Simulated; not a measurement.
**CH₂B (quartet): one geometry, many settings at distance B1–H3 = 1.461 Å**

Aim: run CH₂B (quartet) at one geometry under a spread of methods and options, and see what each costs and gives.

The runs use an electronic-structure code, Gaussian basis; the settings change from run to run.

16 further runs of the same task are left out: 1 for a mislabelled method, 11 that didn't finish, 4 set aside as unsound or not needed.

### Step 1. The geometry

The geometry derives from a PBE0/def2-TZVP stationary point (not a proven minimum). One bond is set to the value named and the two fragments are kept rigid.

4 atoms, charge 0, spin multiplicity 4.

Atoms are counted from 1 here; the program's logs count them from 0.

Bond lengths: B1–C2 1.527 Å, C2–H4 1.092 Å. Angles: B1–C2–H4 134.8°.

Coordinates:

```xyz
4
CH2B
B     0.0000   -0.1135    0.7966
C     0.0000   -0.0533   -0.7290
H     0.0000    1.1001    1.6100
H     0.0000    0.7520   -1.4670
```

### Step 2. CCSD/def2-SVP

in.yaml reads:

```yaml
crystal:
  periodic: [false, false, false]
  atoms:
    - {symbol: B, position_ang: [0.000000, -0.113512, 0.796610]}
    - {symbol: C, position_ang: [0.000000, -0.053254, -0.729040]}
    - {symbol: H, position_ang: [0.000000, 1.100102, 1.610035]}
    - {symbol: H, position_ang: [0.000000, 0.751996, -1.467034]}
basis:
  gaussian: {orbitals: def2-SVP}
magnetization: {spin_polarized: true, initial_magnetization: 3}
hamiltonian: {xc: {name: PBE}}
correlation: {method: ccsd, electrons: valence}
```

Started as:

```console
$ dft run in.yaml --threads 1 --pin off --events-out ev --progress --plain --max-ram 2393MiB
```

Output (excerpt; [...] marks lines left out):

```text
Functional definition: PBE
  name "PBE"
  cite "Perdew, Burke & Ernzerhof, Phys. Rev. Lett. 77, 3865 (1996) doi:10.1103/PhysRevLett.77.3865"
  parent pbe
[...]
398 factors; integrals over basis functions are off by at most 1.1e-3 eV
[...]
mean field -1734.99555628 eV, -63.7599106711 hartree, gradient 9.1e-6 eV, S^2 3.753447; 0 other end points of the search recorded, 0 dependent functions left out
2 core orbitals not correlated: weight in the atoms' cores, before any rotation towards them, 1.000 or more for the frozen orbitals, at most 0.000 for the correlated occupied ones
reference -1726.98321432 eV, -63.4654625348 hartree; 6, 3 occupied and 30, 33 virtual orbitals, 398 factors
second order -4.19089909 eV of doubles, -0.26314069 eV of singles
cycle   1  -4.90907779 eV  change   -4.6e-1 eV  update   5.2e-2
[...]
cycle  11  -5.11463145 eV  change    3.2e-7 eV  update   6.0e-6
Total energy: -1732.09784576 eV, -63.6534217737 hartree
```

Wall time 0.78 s (1 thread of Arm Neoverse V2, shared host).

From the report: ⟨S²⟩ of the determinant 3.753 (pure quartet: 3.75); correlation -5.1146 eV; T1 0.024; largest double amplitude 0.03. The orbitals are Kohn-Sham ones, so correlation energy and T1 don't compare with those on Hartree-Fock orbitals.

### Step 3. BCCD(T) on ROHF/cc-pVDZ

Edit in.yaml of step 2 so:

```diff
@@ -8,5 +8,4 @@
 basis:
-  gaussian: {orbitals: def2-SVP}
-magnetization: {spin_polarized: true, initial_magnetization: 3}
-hamiltonian: {xc: {name: PBE}}
-correlation: {method: ccsd, electrons: valence}
+  gaussian: {orbitals: cc-pVDZ}
+magnetization: {spin_polarized: false, initial_magnetization: 3}
+correlation: {method: bccd_t, electrons: valence}
```

Same command.

Output (excerpt; [...] marks lines left out):

```text
Functional definition: HF
  name "HF"
  cite "Fock, Z. Phys. 61, 126 (1930) doi:10.1007/BF01340294"
  parent pbe
[...]
353 factors; integrals over basis functions are off by at most 1.3e-3 eV
[...]
mean field -1728.80490179 eV, -63.5324083148 hartree, gradient 2.0e-6 eV, S^2 3.750000; 1 other end points of the search recorded, 0 dependent functions left out
determinant -1728.80490179 eV, -63.5324083148 hartree, with singles and doubles -1733.71662913 eV, -63.7129109654 hartree
determinant -1725.69790448 eV, -63.4182282695 hartree, with singles and doubles -1731.02303966 eV, -63.6139233781 hartree
2 core orbitals not correlated: weight in the atoms' cores, before any rotation towards them, 1.000 or more for the frozen orbitals, at most 0.000 for the correlated occupied ones
reference -1728.80490179 eV, -63.5324083148 hartree; 6, 3 occupied and 30, 33 virtual orbitals, 353 factors
second order -3.94525784 eV of doubles, -0.07929805 eV of singles
cycle   1  -4.91047775 eV  change    1.2e-3 eV  update   5.3e-3
[...]
cycle   9  -4.90825130 eV  change    6.3e-6 eV  update   5.8e-6
perturbative correction -0.12897776 eV, -0.0047398451 hartree
Total energy: -1733.84213085 eV, -63.7175230682 hartree
```

It took 0.93 s on 1 thread of Arm Neoverse V2, shared host.

From the report: correlation -5.0372 eV; largest double amplitude 0.03.

### Step 4. NEVPT2(11,8)/cc-pVDZ

Edit in.yaml of step 3 so:

```diff
@@ -10,2 +10,3 @@
 magnetization: {spin_polarized: false, initial_magnetization: 3}
-correlation: {method: bccd_t, electrons: valence}
+correlation: {method: sc_nevpt2, electrons: all, active_space: {window: {electrons: 11, orbitals: 8}, states: [{multiplicity: 4, weights: [1, 1]}]}}
+output: {forces: true}
```

Same command.

Output (excerpt; [...] marks lines left out):

```text
Functional definition: HF
  name "HF"
  cite "Fock, Z. Phys. 61, 126 (1930) doi:10.1007/BF01340294"
  parent pbe
[...]
700 factors; integrals over basis functions are off by at most 1.7e-7 eV
[...]
mean field -1728.80491585 eV, -63.5324088313 hartree, gradient 2.0e-6 eV, S^2 3.750000; 0 other end points of the search recorded, 0 dependent functions left out
reference -1728.80491585 eV, -63.5324088313 hartree; 8, 5 occupied and 30, 33 virtual orbitals, 700 factors
state -1728.96104898 eV, -63.5381466182 hartree
state -1726.14931582 eV, -63.4348173302 hartree
state -1728.96104898 eV, -63.5381466182 hartree; corrected -1732.34341394 eV, -63.6624462377 hartree
state -1726.14931582 eV, -63.4348173302 hartree; corrected -1729.63790261 eV, -63.5630205304 hartree
WARN: 1 active orbitals are nearly empty or full. The corrections depend on them more than the energy does, and are more stable in an active space without them
[...]
Total energy: -1730.99065828 eV, -63.6127333840 hartree
Atom 0 at     0.000000    -0.113512     0.796610 Å, force    -0.000000     3.370559     2.484045 eV/Å
Atom 1 at     0.000000    -0.053254    -0.729040 Å, force     0.000000    -0.159103    -0.954030 eV/Å
Atom 2 at     0.000000     1.100102     1.610035 Å, force     0.000000    -3.055433    -1.458527 eV/Å
Atom 3 at     0.000000     0.751996    -1.467034 Å, force    -0.000000    -0.156023    -0.071488 eV/Å
Dipole moment:     0.000000     0.101267    -0.207539 e Å
```

Wall time 1.5 s (1 thread of Arm Neoverse V2, shared host).

From the report: 300 determinants; active occupations (of the averaged states) 2.00, 2.00, 1.98, 1.97, 1.01, 1.00, 0.54, 0.50. The report marks this result as in doubt.

### Step 5. BCCD(T) on ROHF/STO-3G

in.yaml reads:

```yaml
crystal:
  periodic: [false, false, false]
  atoms:
    - {symbol: B, position_ang: [0.000000, -0.113512, 0.796610]}
    - {symbol: C, position_ang: [0.000000, -0.053254, -0.729040]}
    - {symbol: H, position_ang: [0.000000, 1.100102, 1.610035]}
    - {symbol: H, position_ang: [0.000000, 0.751996, -1.467034]}
basis:
  gaussian: {orbitals: STO-3G}
magnetization: {spin_polarized: false, initial_magnetization: 3}
hamiltonian: {pseudopotentials: {relativity: none}}
correlation: {method: bccd_t, electrons: valence}
output: {forces: true}
```

Same command.

Output (excerpt; [...] marks lines left out):

```text
Functional definition: HF
  name "HF"
  cite "Fock, Z. Phys. 61, 126 (1930) doi:10.1007/BF01340294"
  parent pbe
[...]
154 factors; integrals over basis functions are off by at most 6.5e-5 eV
[...]
mean field -1706.14084893 eV, -62.6995197346 hartree, gradient 1.1e-6 eV, S^2 3.750000; 0 other end points of the search recorded, 0 dependent functions left out
[...]
2 core orbitals not correlated: weight in the atoms' cores, before any rotation towards them, 1.000 or more for the frozen orbitals, at most 0.000 for the correlated occupied ones
reference -1706.14084893 eV, -62.6995197346 hartree; 6, 3 occupied and 4, 7 virtual orbitals, 154 factors
second order -1.39487924 eV of doubles, -0.04347360 eV of singles
cycle   1  -1.90319910 eV  change   -4.6e-1 eV  update   6.2e-2
[...]
cycle  13  -2.20089040 eV  change    4.9e-7 eV  update   6.5e-7
perturbative correction -0.03124869 eV, -0.0011483683 hartree
[...]
Total energy: -1708.37298803 eV, -62.7815493331 hartree
Atom 0 at     0.000000    -0.113512     0.796610 Å, force     0.000000     3.355434     3.070017 eV/Å
Atom 1 at     0.000000    -0.053254    -0.729040 Å, force     0.000000    -0.899920     0.059445 eV/Å
Atom 2 at     0.000000     1.100102     1.610035 Å, force     0.000000    -3.418471    -2.535168 eV/Å
Atom 3 at     0.000000     0.751996    -1.467034 Å, force     0.000000     0.962957    -0.594293 eV/Å
Dipole moment:     0.000000    -0.001977    -0.164686 e Å
```

Run time: 0.27 s. Hardware: 1 thread of Arm Neoverse V2, shared host.

From the report: correlation -2.2321 eV; largest double amplitude 0.07.

### Step 6. BCCD on ROHF/cc-pVDZ

Edit in.yaml of step 5 so:

```diff
@@ -8,6 +8,4 @@
 basis:
-  gaussian: {orbitals: STO-3G}
+  gaussian: {orbitals: cc-pVDZ}
 magnetization: {spin_polarized: false, initial_magnetization: 3}
-hamiltonian: {pseudopotentials: {relativity: none}}
-correlation: {method: bccd_t, electrons: valence}
-output: {forces: true}
+correlation: {method: bccd, electrons: outside_noble_gas}
```

Launched as before.

Output (excerpt; [...] marks lines left out):

```text
Functional definition: HF
  name "HF"
  cite "Fock, Z. Phys. 61, 126 (1930) doi:10.1007/BF01340294"
  parent pbe
[...]
353 factors; integrals over basis functions are off by at most 1.3e-3 eV
[...]
mean field -1728.80490179 eV, -63.5324083148 hartree, gradient 2.0e-6 eV, S^2 3.750000; 1 other end points of the search recorded, 0 dependent functions left out
determinant -1728.80490179 eV, -63.5324083148 hartree, with singles and doubles -1733.71662913 eV, -63.7129109654 hartree
determinant -1725.69790448 eV, -63.4182282695 hartree, with singles and doubles -1731.02303966 eV, -63.6139233781 hartree
2 core orbitals not correlated: weight in the atoms' cores, before any rotation towards them, 1.000 or more for the frozen orbitals, at most 0.000 for the correlated occupied ones
reference -1728.80490179 eV, -63.5324083148 hartree; 6, 3 occupied and 30, 33 virtual orbitals, 353 factors
second order -3.94525784 eV of doubles, -0.07929805 eV of singles
cycle   1  -4.91047775 eV  change    1.2e-3 eV  update   5.3e-3
[...]
cycle   9  -4.90825130 eV  change    6.3e-6 eV  update   5.8e-6
Total energy: -1733.71315309 eV, -63.7127832231 hartree
```

Run time: 0.81 s. Hardware: 1 thread of Arm Neoverse V2, shared host.

From the report: correlation -4.9083 eV; largest double amplitude 0.03.

### Step 7. CCSD/6-31G

Edit in.yaml of step 6 so:

```diff
@@ -8,4 +8,6 @@
 basis:
-  gaussian: {orbitals: cc-pVDZ}
+  gaussian: {orbitals: 6-31G}
 magnetization: {spin_polarized: false, initial_magnetization: 3}
-correlation: {method: bccd, electrons: outside_noble_gas}
+hamiltonian: {xc: {name: PBE0}}
+correlation: {method: ccsd, electrons: outside_noble_gas, diis_vectors: 2}
+output: {forces: true}
```

Same command.

Output (excerpt; [...] marks lines left out):

```text
Functional definition: PBE0
  name "PBE0"
  cite "Adamo & Barone, J. Chem. Phys. 110, 6158 (1999) doi:10.1063/1.478522"
  cite "Perdew, Burke & Ernzerhof, Phys. Rev. Lett. 77, 3865 (1996) doi:10.1103/PhysRevLett.77.3865"
  parent pbe
[...]
317 factors; integrals over basis functions are off by at most 3.1e-4 eV
[...]
mean field -1736.27677285 eV, -63.8069945117 hartree, gradient 2.8e-6 eV, S^2 3.750000; 0 other end points of the search recorded, 0 dependent functions left out
2 core orbitals not correlated: weight in the atoms' cores, before any rotation towards them, 1.000 or more for the frozen orbitals, at most 0.000 for the correlated occupied ones
reference -1727.88646429 eV, -63.4986563590 hartree; 6, 3 occupied and 14, 17 virtual orbitals, 317 factors
second order -2.50433645 eV of doubles, -0.15530858 eV of singles
cycle   1  -3.06344002 eV  change   -4.1e-1 eV  update   5.4e-2
[...]
cycle  16  -3.28551714 eV  change   -3.0e-7 eV  update   1.3e-6
[...]
Total energy: -1731.17198143 eV, -63.6193968869 hartree
Atom 0 at     0.000000    -0.113512     0.796610 Å, force    -0.000000     2.122126     2.336067 eV/Å
Atom 1 at     0.000000    -0.053254    -0.729040 Å, force    -0.000000    -0.055619    -0.534019 eV/Å
Atom 2 at     0.000000     1.100102     1.610035 Å, force     0.000000    -2.247750    -1.614238 eV/Å
Atom 3 at     0.000000     0.751996    -1.467034 Å, force     0.000000     0.181243    -0.187810 eV/Å
Dipole moment:     0.000000     0.105700    -0.246966 e Å
```

It took 1.1 s on 1 thread of Arm Neoverse V2, shared host.

From the report: correlation -3.2855 eV; T1 0.018; largest double amplitude 0.03. The orbitals are Kohn-Sham ones, so correlation energy and T1 don't compare with those on Hartree-Fock orbitals.

### Step 8. BCCD(T) on ROHF/cc-pVDZ

Edit in.yaml of step 7 so:

```diff
@@ -8,6 +8,5 @@
 basis:
-  gaussian: {orbitals: 6-31G}
+  gaussian: {orbitals: cc-pVDZ}
 magnetization: {spin_polarized: false, initial_magnetization: 3}
-hamiltonian: {xc: {name: PBE0}}
-correlation: {method: ccsd, electrons: outside_noble_gas, diis_vectors: 2}
+correlation: {method: bccd_t, electrons: valence}
 output: {forces: true}
```

Same command.

Output (excerpt; [...] marks lines left out):

```text
Functional definition: HF
  name "HF"
  cite "Fock, Z. Phys. 61, 126 (1930) doi:10.1007/BF01340294"
  parent pbe
[...]
353 factors; integrals over basis functions are off by at most 1.3e-3 eV
[...]
mean field -1728.80490179 eV, -63.5324083148 hartree, gradient 2.0e-6 eV, S^2 3.750000; 1 other end points of the search recorded, 0 dependent functions left out
determinant -1728.80490179 eV, -63.5324083148 hartree, with singles and doubles -1733.71662913 eV, -63.7129109654 hartree
determinant -1725.69790448 eV, -63.4182282695 hartree, with singles and doubles -1731.02303966 eV, -63.6139233781 hartree
2 core orbitals not correlated: weight in the atoms' cores, before any rotation towards them, 1.000 or more for the frozen orbitals, at most 0.000 for the correlated occupied ones
reference -1728.80490179 eV, -63.5324083148 hartree; 6, 3 occupied and 30, 33 virtual orbitals, 353 factors
second order -3.94525784 eV of doubles, -0.07929805 eV of singles
cycle   1  -4.91047775 eV  change    1.2e-3 eV  update   5.3e-3
[...]
cycle  11  -4.90824984 eV  change    6.6e-8 eV  update   9.7e-7
perturbative correction -0.12897749 eV, -0.0047398352 hartree
[...]
Total energy: -1733.84212912 eV, -63.7175230048 hartree
Atom 0 at     0.000000    -0.113512     0.796610 Å, force     0.000000     2.234685     2.301696 eV/Å
Atom 1 at     0.000000    -0.053254    -0.729040 Å, force     0.000000    -0.244743    -0.270966 eV/Å
Atom 2 at     0.000000     1.100102     1.610035 Å, force    -0.000000    -2.354233    -1.701438 eV/Å
Atom 3 at     0.000000     0.751996    -1.467034 Å, force    -0.000000     0.364291    -0.329292 eV/Å
Dipole moment:     0.000000     0.127687    -0.268972 e Å
```

Wall time 2.1 s (1 thread of Arm Neoverse V2, shared host).

From the report: correlation -5.0372 eV; largest double amplitude 0.03.

### Step 9. CCSD(T)/cc-pVDZ

Edit in.yaml of step 8 so:

```diff
@@ -10,3 +10,4 @@
 magnetization: {spin_polarized: false, initial_magnetization: 3}
-correlation: {method: bccd_t, electrons: valence}
+hamiltonian: {xc: {name: PBE}}
+correlation: {method: ccsd_t, electrons: all, diis_vectors: 1}
 output: {forces: true}
```

Same command.

Output (excerpt; [...] marks lines left out):

```text
Functional definition: PBE
  name "PBE"
  cite "Perdew, Burke & Ernzerhof, Phys. Rev. Lett. 77, 3865 (1996) doi:10.1103/PhysRevLett.77.3865"
  parent pbe
[...]
353 factors; integrals over basis functions are off by at most 1.3e-3 eV
[...]
mean field -1736.37030196 eV, -63.8104316431 hartree, gradient 1.2e-6 eV, S^2 3.750000; 0 other end points of the search recorded, 0 dependent functions left out
reference -1728.37116903 eV, -63.5164689297 hartree; 8, 5 occupied and 30, 33 virtual orbitals, 353 factors
second order -4.34951949 eV of doubles, -0.36877633 eV of singles
cycle   1  -5.20645988 eV  change   -4.9e-1 eV  update   5.4e-2
[...]
cycle  17  -5.41938243 eV  change    1.3e-6 eV  update   1.6e-6
perturbative correction -0.14107313 eV, -0.0051843418 hartree
[...]
Total energy: -1733.93162459 eV, -63.7208119026 hartree
Atom 0 at     0.000000    -0.113512     0.796610 Å, force     0.000000     2.241675     2.270422 eV/Å
Atom 1 at     0.000000    -0.053254    -0.729040 Å, force    -0.000000    -0.219457    -0.253255 eV/Å
Atom 2 at     0.000000     1.100102     1.610035 Å, force    -0.000000    -2.361955    -1.707435 eV/Å
Atom 3 at     0.000000     0.751996    -1.467034 Å, force     0.000000     0.339738    -0.309731 eV/Å
Dipole moment:    -0.000000     0.128047    -0.268655 e Å
```

Wall time 3.3 s (1 thread of Arm Neoverse V2, shared host).

From the report: correlation -5.5605 eV; T1 0.022; largest double amplitude 0.03. The orbitals are Kohn-Sham ones, so correlation energy and T1 don't compare with those on Hartree-Fock orbitals.

### Step 10. CCSDT(Q)/B/6-31G*

in.yaml reads:

```yaml
crystal:
  periodic: [false, false, false]
  atoms:
    - {symbol: B, position_ang: [0.000000, -0.113512, 0.796610]}
    - {symbol: C, position_ang: [0.000000, -0.053254, -0.729040]}
    - {symbol: H, position_ang: [0.000000, 1.100102, 1.610035]}
    - {symbol: H, position_ang: [0.000000, 0.751996, -1.467034]}
basis:
  gaussian: {orbitals: "6-31G*", fitting: {mean_field: def2-universal-jkfit}}
magnetization: {spin_polarized: true, initial_magnetization: 3}
hamiltonian: {xc: {name: r2SCAN}, pseudopotentials: {relativity: none}}
correlation: {method: ccsdt_q_b, electrons: outside_noble_gas, diis_vectors: 12}
scf: {omitted_lower_state_checks: [cluster_reference]}
output: {forces: true}
```

Launched as before.

Output (excerpt; [...] marks lines left out):

```text
Functional definition: r2SCAN
  name "r2SCAN"
  cite "Furness, Kaplan, Ning, Perdew & Sun, J. Phys. Chem. Lett. 11, 8208 (2020) doi:10.1021/acs.jpclett.0c02405"
  cite "Furness, Kaplan, Ning, Perdew & Sun, J. Phys. Chem. Lett. 11, 9248 (2020) doi:10.1021/acs.jpclett.0c03077"
  parent r2scan
[...]
186 factors; integrals over basis functions are off by at most 1.1e-1 eV
[...]
mean field -1737.98659432 eV, -63.8698292918 hartree, gradient 2.6e-6 eV, S^2 3.756492; 0 other end points of the search recorded, 0 dependent functions left out
2 core orbitals not correlated: weight in the atoms' cores, before any rotation towards them, 1.000 or more for the frozen orbitals, at most 0.000 for the correlated occupied ones
reference -1728.43881425 eV, -63.5189548457 hartree; 6, 3 occupied and 26, 29 virtual orbitals, 186 factors
second order -3.82760440 eV of doubles, -0.15356673 eV of singles
cycle   1  -4.41930904 eV  change   -4.4e-1 eV  update   6.2e-2
[...]
cycle  16  -4.79501226 eV  change   -3.7e-7 eV  update   6.7e-7
perturbative correction -0.00485378 eV, -0.0001783731 hartree
[...]
Total energy: -1733.23868028 eV, -63.6953466690 hartree
Atom 0 at     0.000000    -0.113512     0.796610 Å, force     0.000000     2.275500     1.878126 eV/Å
Atom 1 at     0.000000    -0.053254    -0.729040 Å, force    -0.000000     0.013115    -0.073038 eV/Å
Atom 2 at     0.000000     1.100102     1.610035 Å, force    -0.000000    -2.381423    -1.725003 eV/Å
Atom 3 at     0.000000     0.751996    -1.467034 Å, force     0.000000     0.092808    -0.080085 eV/Å
Dipole moment:    -0.000000     0.125789    -0.250007 e Å
Checks for a lower state left out: cluster_reference
```

It took 57 s on 1 thread of Arm Neoverse V2, shared host; peak memory 0.82 GiB.

From the report: ⟨S²⟩ of the determinant 3.756 (pure quartet: 3.75); correlation -4.7999 eV; T1 0.013; largest double amplitude 0.03. The orbitals are Kohn-Sham ones, so correlation energy and T1 don't compare with those on Hartree-Fock orbitals.

### Step 11. All runs side by side

Where basis and cores are those of an earlier UCCSDT(Q)/cc-pVDZ run (-1733.8781 eV), and the state is the same kind, the miss against it is given. † marks a result that the program doubts.

| level | correlated | functions | energy (eV) | from UCCSDT(Q) (meV) | time |
| --- | --- | --- | --- | --- | --- |
| CCSD/def2-SVP (on PBE orbitals) | valence | 38 | -1732.0978 |  | 0.78 s |
| BCCD(T) on ROHF/cc-pVDZ | valence | 38 | -1733.8421 | 36.0 | 0.93 s |
| NEVPT2(11,8)/cc-pVDZ (mean of several states) † | all | 38 | -1730.9907 |  | 1.5 s |
| BCCD(T) on ROHF/STO-3G | valence | 12 | -1708.3730 |  | 0.27 s |
| BCCD on ROHF/cc-pVDZ | outside noble gas | 38 | -1733.7132 | 164.9 | 0.81 s |
| CCSD/6-31G (on PBE0 orbitals) | outside noble gas | 22 | -1731.1720 |  | 1.1 s |
| BCCD(T) on ROHF/cc-pVDZ | valence | 38 | -1733.8421 | 36.0 | 2.1 s |
| CCSD(T)/cc-pVDZ (on PBE orbitals) | all | 38 | -1733.9316 |  | 3.3 s |
| CCSDT(Q)/B/6-31G* (on r2SCAN orbitals) | outside noble gas | 34 | -1733.2387 |  | 57 s |

### Step 12. Outcome

| quantity | value |
| --- | --- |
| runs | 9 |
| quickest | BCCD(T) on ROHF/STO-3G, 0.27 s |
| slowest | CCSDT(Q)/B/6-31G* (on r2SCAN orbitals), 57 s |

**Reading.** Total energies in different bases, with other cores or another treatment of relativity can't be set against each other. CCSDT(Q)/B/6-31G* (on r2SCAN orbitals) took 211 times as long as BCCD(T) on ROHF/STO-3G; the jobs differ in more than the method. Among the correlated runs with a miss given, it spans +36 to +165 meV.
